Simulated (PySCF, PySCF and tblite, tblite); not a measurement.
# C3H8O: conformers and averaged spectra, part 3 of 3

PySCF and tblite. Atoms count from 0. The steps go on from the part before.

## 11. The ensemble: properties at WP04/pcSseg-2

Job settings and geometry (Å):

```
{"job": {"study": "conf", "smiles": "CCOC", "search": {"seed": 2531, "n_embed": 90, "ff_keep": 14, "window": 3.0, "nmax": 8, "temps": [150, 200, 250, 298.15, 400], "t_ref": 298.15, "order": 0.0005, "geom": true}, "level": {"nmr": {"xc": "WP04", "basis": "pcSseg-2"}, "sp": {"xc": "CAM-B3LYP", "basis": "def2-TZVP"}, "j": {"xc": "B3LYP", "basis": "pcJ-1", "top": 4}}, "kind": "conf"}, "charge": 0, "multiplicity": 1}
C     -1.804665     0.192875    -0.004802
C     -0.432439    -0.249221     0.441344
O      0.453125    -0.152808    -0.636158
C      1.750170    -0.540906    -0.322608
H     -1.775251     1.231703    -0.365036
H     -2.165806    -0.442386    -0.827222
H     -2.523085     0.131244     0.825934
H     -0.466772    -1.292705     0.821842
H     -0.080037     0.378814     1.287671
H      1.803855    -1.601263    -0.002980
H      2.185640     0.075876     0.489907
H      2.370732    -0.418129    -1.221602
```

The program printed:

```text
conformer  sym    E(xTB)   E(DFT)   G(298.15 K)  weight  dipole/D
    1     C1      0.000    1.398    1.177   0.1206    1.266
    2     Cs      0.020    0.000    0.000   0.8794    1.132

mean shielding (ppm) by class
class atoms           150 K      200 K      250 K   298.15 K      400 K
  0 C  0            153.122    153.201    153.319    153.447    153.705
  1 C  1             98.691     98.723     98.771     98.823     98.929
  2 O  2             286.77    286.868    287.014    287.172    287.492
  3 C  3            110.298    110.375    110.489    110.613    110.863
  4 H  4,5,6         30.461     30.463     30.465     30.468     30.473
  5 H  7,8           28.473     28.466     28.457     28.447     28.426
  6 H  9,10,11        28.47     28.471     28.473     28.474     28.478
```

It took 80 s on 1 thread of Arm Neoverse V2, shared host. This counts the runs that the step sums up.

The search (ETKDG and KDG, MMFF94s, GFN2-xTB) embedded 90 structures, kept 2 distinct ones after the force field and 2 after xTB; 2 were carried on (window 3.0 kcal/mol at the search's own energies). Energies: CAM-B3LYP/def2-TZVP with D3(BJ).

The conformers at 298 K:

| no. | group | mirror pair | ΔE xTB | ΔE DFT | ΔG | weight (%) | μ (D) | C0–C1–O2–C3 (°) | A, B, C (GHz) |
| --- | --- | --- | --- | --- | --- | --- | --- | --- | --- |
| 1 | C1 | yes | 0.00 | 1.40 | 1.18 | 12.1 | 1.27 | 73 | 16.14, 5.21, 4.53 |
| 2 | Cs | no | 0.02 | 0.00 | 0.00 | 87.9 | 1.13 | -180 | 28.54, 4.19, 3.93 |

Energies in kcal/mol. ΔG holds xTB vibrations and rotation, symmetry numbers and mirror pairs.

Weights (%) by temperature:

| no. | 150 K | 200 K | 250 K | 298 K | 400 K |
| --- | --- | --- | --- | --- | --- |
| 2 | 99.0 | 96.3 | 92.3 | 87.9 | 79.2 |
| 1 | 1.0 | 3.7 | 7.7 | 12.1 | 20.8 |

How the weights hang on the way they are made:

| scheme | 2 | 1 | mean μ (D) |
| --- | --- | --- | --- |
| DFT free energy | 88 | 12 | 1.15 |
| DFT energy, symmetry counted | 84 | 16 | 1.15 |
| DFT energy alone | 91 | 9 | 1.14 |
| xTB energy, symmetry counted | 33 | 67 | 1.22 |
| xTB free energy | 40 | 60 | 1.21 |
| lowest conformer only | 100 | 0 | 1.13 |
| equal weights | 50 | 50 | 1.20 |
| conformers found from three starts alone | 0 | 100 | 1.27 |

Shifts against references run at the same level (¹³C TMS 172.1, ¹⁷O H2O 314.1, ¹H TMS 31.61 ppm of shielding), by class of atoms, at 298 K:

| atoms | environment | no. 2 | no. 1 | average | measured |
| --- | --- | --- | --- | --- | --- |
| C1 | sp3 CH2 bonded to O | 73.4 | 72.2 | 73.3 | 67.7 |
| C3 | methyl carbon bonded to O | 61.8 | 59.0 | 61.5 | 57.6 |
| C0 | methyl carbon | 19.0 | 16.1 | 18.7 | 14.7 |
| H7, H8 | hydrogen on an sp3 CH2 bonded to O | 3.14 | 3.37 | 3.16 | – |
| H9, H10, H11 | hydrogen on a methyl carbon bonded to O | 3.14 | 3.11 | 3.14 | – |
| H4, H5, H6 | hydrogen on a methyl carbon | 1.15 | 1.09 | 1.14 | – |
| O2 | ether oxygen | 27.3 | 23.7 | 26.9 | – |

Measured: solution, not stated per compound (mostly CDCl3 or CCl4); Pretsch, Buehlmann, Badertscher, Structure Determination of Organic Compounds, 4th ed. (2009).

Couplings (Hz, B3LYP/pcJ-1; one pair named for each class, the eight largest averages at most for each number of bonds), from conformers that hold 100 % of the weight:

| pair | bonds | no. 2 | no. 1 | average |
| --- | --- | --- | --- | --- |
| C3–H9 | 1 | 144.3 | 144.2 | 144.3 |
| C1–H7 | 1 | 141.2 | 144.1 | 141.6 |
| C0–H4 | 1 | 133.1 | 132.0 | 133.0 |
| C0–C1 | 1 | 42.6 | 39.2 | 42.2 |
| O2–C3 | 1 | 23.4 | 24.2 | 23.5 |
| C1–O2 | 1 | 22.5 | 23.4 | 22.6 |
| H4–H5 | 2 | -13.8 | -14.1 | -13.8 |
| H9–H10 | 2 | -11.2 | -11.4 | -11.2 |
| H7–H8 | 2 | -9.7 | -13.7 | -10.2 |
| C0–O2 | 2 | -10.6 | -1.1 | -9.4 |
| O2–H9 | 2 | -6.8 | -7.0 | -6.8 |
| O2–H7 | 2 | -3.0 | -8.7 | -3.7 |
| C1–H4 | 2 | -3.7 | -3.4 | -3.7 |
| C0–H7 | 2 | -2.0 | -0.7 | -1.9 |
| H4–H7 | 3 | 7.8 | 7.8 | 7.8 |
| C1–H9 | 3 | 6.4 | 6.0 | 6.4 |
| O2–H4 | 3 | -6.3 | -2.9 | -5.9 |
| C3–H7 | 3 | 2.4 | 8.1 | 3.1 |

Effective distances for nuclear Overhauser effects, ⟨r⁻⁶⟩^(−1/6) as a mean over all pairs of two classes, so longer than the nearest pair where a class holds remote atoms (Å): H4···H7 2.62; H7···H9 2.79; H4···H9 4.06.

## 12. Shieldings, conformer 1: B3LYP/pcSseg-1

Job settings and geometry (Å):

```
{"job": {"xc": "B3LYP", "basis": "pcSseg-1", "kind": "nmr", "pop": false}, "charge": 0, "multiplicity": 1}
C      1.395533    -0.435890     0.031057
C      0.492626     0.782511     0.112022
O     -0.660524     0.695671    -0.678807
C     -1.630882    -0.182329    -0.203872
H      2.323171    -0.261845     0.598034
H      0.919014    -1.336246     0.448205
H      1.664555    -0.644794    -1.015728
H      1.036298     1.670306    -0.247971
H      0.217223     0.980380     1.169774
H     -2.523620    -0.067921    -0.834494
H     -1.914484     0.042352     0.844040
H     -1.317713    -1.242882    -0.248288
```

The program printed:

```text
coarse grid: 9304 points
cycle   1  E = -194.2121953057  dE =  2.384e-01  |g| = 6.016e-01  |ddm| = 2.746e+00
cycle   2  E = -194.1227565724  dE =  8.944e-02  |g| = 9.201e-01  |ddm| = 1.376e+00
cycle   3  E = -194.2816318252  dE = -1.589e-01  |g| = 8.988e-02  |ddm| = 9.471e-01
cycle   4  E = -194.2829487352  dE = -1.317e-03  |g| = 3.534e-02  |ddm| = 7.281e-02
cycle   5  E = -194.2832383714  dE = -2.896e-04  |g| = 5.428e-03  |ddm| = 2.702e-02
cycle   6  E = -194.2832443041  dE = -5.933e-06  |g| = 8.466e-04  |ddm| = 4.243e-03
final grid: 87808 points
cycle   7  E = -194.3257386300  dE = -2.211e-05  |g| = 6.558e-03  |ddm| = 1.443e-02
cycle   8  E = -194.3257309460  dE =  7.684e-06  |g| = 9.120e-03  |ddm| = 9.213e-03
cycle   9  E = -194.3257476947  dE = -1.675e-05  |g| = 8.934e-04  |ddm| = 5.475e-03
cycle  10  E = -194.3257478513  dE = -1.566e-07  |g| = 1.073e-04  |ddm| = 8.415e-04
cycle  11  E = -194.3257478536  dE = -2.335e-09  |g| = 2.381e-05  |ddm| = 9.410e-05
cycle  12  E = -194.3257478537  dE = -1.021e-10  |g| = 1.081e-05  |ddm| = 2.371e-05
converged SCF energy = -194.3257478537

GIAO shielding tensors (ppm)
atom      isotropic    diamagn.    paramagn.     s11        s22        s33       span
  0 C      165.037     248.054     -83.017    145.209    169.141    180.761     35.552
  1 C      109.177     243.361    -134.184     78.295     89.711    159.524     81.229
  2 O      303.796     395.455     -91.659    249.238    310.497    351.654    102.415
  3 C      122.231     244.125    -121.894     84.646    105.462    176.584     91.938
  4 H       30.678      29.028       1.650     27.266     28.037     36.731      9.465
  5 H       29.776      30.935      -1.159     25.595     29.519     34.214      8.619
  6 H       30.420      29.766       0.654     27.102     28.090     36.068      8.966
  7 H       27.553      29.316      -1.763     22.634     27.560     32.465      9.830
  8 H       28.303      30.527      -2.224     23.679     28.709     32.523      8.844
  9 H       27.782      28.465      -0.684     24.148     25.641     33.556      9.407
 10 H       28.706      29.612      -0.906     25.219     26.550     34.349      9.130
 11 H       27.903      30.460      -2.557     23.850     26.488     33.372      9.523
```

It took 4.7 s on 1 thread of Arm Neoverse V2, shared host; peak memory 0.53 GiB.

Key values: HOMO -7.05 eV, LUMO 1.19 eV; dipole 1.29 D.

## 13. Shieldings, conformer 2: B3LYP/pcSseg-1

Job settings and geometry (Å):

```
{"job": {"xc": "B3LYP", "basis": "pcSseg-1", "kind": "nmr", "pop": false}, "charge": 0, "multiplicity": 1}
C     -1.804665     0.192875    -0.004802
C     -0.432439    -0.249221     0.441344
O      0.453125    -0.152808    -0.636158
C      1.750170    -0.540906    -0.322608
H     -1.775251     1.231703    -0.365036
H     -2.165806    -0.442386    -0.827222
H     -2.523085     0.131244     0.825934
H     -0.466772    -1.292705     0.821842
H     -0.080037     0.378814     1.287671
H      1.803855    -1.601263    -0.002980
H      2.185640     0.075876     0.489907
H      2.370732    -0.418129    -1.221602
```

The program printed:

```text
coarse grid: 9304 points
cycle   1  E = -194.2129944853  dE =  2.482e-01  |g| = 6.058e-01  |ddm| = 2.746e+00
cycle   2  E = -194.1135296581  dE =  9.946e-02  |g| = 9.476e-01  |ddm| = 1.392e+00
cycle   3  E = -194.2836948861  dE = -1.702e-01  |g| = 8.549e-02  |ddm| = 9.570e-01
cycle   4  E = -194.2848617066  dE = -1.167e-03  |g| = 3.493e-02  |ddm| = 6.815e-02
cycle   5  E = -194.2851469563  dE = -2.852e-04  |g| = 4.451e-03  |ddm| = 2.595e-02
cycle   6  E = -194.2851508452  dE = -3.889e-06  |g| = 1.243e-03  |ddm| = 3.513e-03
final grid: 87808 points
cycle   7  E = -194.3280268645  dE = -2.157e-05  |g| = 6.390e-03  |ddm| = 1.384e-02
cycle   8  E = -194.3280204511  dE =  6.413e-06  |g| = 8.563e-03  |ddm| = 9.297e-03
cycle   9  E = -194.3280358296  dE = -1.538e-05  |g| = 8.114e-04  |ddm| = 5.212e-03
cycle  10  E = -194.3280359578  dE = -1.282e-07  |g| = 9.400e-05  |ddm| = 7.358e-04
cycle  11  E = -194.3280359593  dE = -1.485e-09  |g| = 3.767e-05  |ddm| = 8.838e-05
cycle  12  E = -194.3280359596  dE = -3.071e-10  |g| = 9.843e-06  |ddm| = 3.068e-05
converged SCF energy = -194.3280359596

GIAO shielding tensors (ppm)
atom      isotropic    diamagn.    paramagn.     s11        s22        s33       span
  0 C      161.120     245.612     -84.492    146.026    158.896    178.438     32.412
  1 C      107.495     245.159    -137.663     76.150     87.855    158.481     82.331
  2 O      297.387     397.854    -100.468    276.360    295.950    319.850     43.490
  3 C      118.808     242.504    -123.696     87.799     91.105    177.520     89.721
  4 H       30.044      29.559       0.485     26.601     28.252     35.279      8.679
  5 H       30.039      29.130       0.908     26.591     28.237     35.288      8.697
  6 H       30.461      28.229       2.231     26.957     27.890     36.535      9.577
  7 H       28.250      30.809      -2.560     24.931     27.665     32.153      7.222
  8 H       28.255      31.274      -3.020     24.946     27.662     32.157      7.211
  9 H       28.251      28.936      -0.685     24.683     26.127     33.944      9.261
 10 H       28.269      29.302      -1.033     24.726     26.139     33.942      9.216
 11 H       27.663      28.437      -0.774     24.006     25.328     33.656      9.650
```

It took 4.6 s on 1 thread of Arm Neoverse V2, shared host; peak memory 0.52 GiB.

This run: HOMO -7.07 eV, LUMO 1.25 eV; dipole 1.18 D.

## 14. Averages: properties at B3LYP/pcSseg-1

Job settings and geometry (Å):

```
{"job": {"study": "conf", "smiles": "CCOC", "search": {"seed": 2531, "n_embed": 90, "ff_keep": 14, "window": 3.0, "nmax": 8, "temps": [150, 200, 250, 298.15, 400], "t_ref": 298.15, "order": 0.0005, "geom": true}, "level": {"nmr": {"xc": "B3LYP", "basis": "pcSseg-1"}, "change": "B3LYP/pcSseg-1", "top": 4}, "kind": "conf"}, "charge": 0, "multiplicity": 1}
C     -1.804665     0.192875    -0.004802
C     -0.432439    -0.249221     0.441344
O      0.453125    -0.152808    -0.636158
C      1.750170    -0.540906    -0.322608
H     -1.775251     1.231703    -0.365036
H     -2.165806    -0.442386    -0.827222
H     -2.523085     0.131244     0.825934
H     -0.466772    -1.292705     0.821842
H     -0.080037     0.378814     1.287671
H      1.803855    -1.601263    -0.002980
H      2.185640     0.075876     0.489907
H      2.370732    -0.418129    -1.221602
```

The program printed:

```text
conformer  sym    E(xTB)   E(DFT)   G(298.15 K)  weight  dipole/D
    1     C1      0.000    1.064    0.843   0.1943    1.293
    2     Cs      0.020    0.000    0.000   0.8057    1.185

mean shielding (ppm) by class
class atoms           150 K      200 K      250 K   298.15 K      400 K
  0 C  0            161.243    161.443    161.672    161.881    162.239
  1 C  1            107.548    107.634    107.732    107.822    107.976
  2 O  2            297.589    297.915     298.29    298.632    299.218
  3 C  3            118.916     119.09     119.29    119.473    119.786
  4 H  4,5,6         30.185      30.19     30.197     30.203     30.213
  5 H  7,8           28.242     28.226     28.207     28.189      28.16
  6 H  9,10,11       28.063     28.067     28.071     28.075     28.081
```

Wall time 9.3 s (1 thread of Arm Neoverse V2, shared host). This counts the runs that the step sums up.

Against the first level, at 298 K (shifts, ppm; largest changes first):

| atoms | WP04/pcSseg-2 | B3LYP/pcSseg-1 | change |
| --- | --- | --- | --- |
| O2 | 26.9 | 35.4 | +8.5 |
| C1 | 73.3 | 71.4 | -1.9 |
| C3 | 61.5 | 59.8 | -1.7 |
| C0 | 18.7 | 17.4 | -1.3 |
| H9, H10, H11 | 3.14 | 3.31 | +0.17 |
| H4, H5, H6 | 1.14 | 1.18 | +0.04 |
| H7, H8 | 3.16 | 3.19 | +0.03 |

Weights: from CAM-B3LYP/def2-TZVP energies 1: 12 %, 2: 88 %; from B3LYP/pcSseg-1 energies 1: 19 %, 2: 81 % (with a dispersion term where the level has one and the same thermal terms, so they don't follow from the SCF energies alone). Times: 80 s and 9.3 s.

## 15. Summary of results

What follows sums up all 3 parts.

| quantity | value |
| --- | --- |
| conformers | 2; the first in weight is no. 2 (Cs), 88 % at 298 K |
| root-mean-square dipole | 1.15 D |
| averaged ¹³C shifts (WP04/pcSseg-2) | 73.3, 61.5, 18.7 ppm |
| averaged ¹H shifts (WP04/pcSseg-2) | 3.16, 3.14, 1.14 ppm |

At 298 K conformer 2 holds 88 % of the ensemble (99 % at 150 K, 79 % at 400 K). xTB puts no. 1 lowest, DFT no. 2. Among conformers over 5 %, C0 differs by 3.0 ppm, while the average moves by 0.6 ppm from 150 to 400 K. Against 3 measured ¹³C shifts the average misses by 4.5 ppm, the leading conformer alone by 4.8 ppm. Vibration and solvent are missing from the shifts, so part of that gap is not the functional's. Among vicinal couplings, C3–H7 differs most between the conformers listed (2.4 for no. 2, 8.1 for no. 1; average 3.1 Hz). Going from WP04/pcSseg-2 to B3LYP/pcSseg-1 moves O2 most, by 8.5 ppm; the energies behind both averages, dispersion terms included where typed, rank the same conformer first.
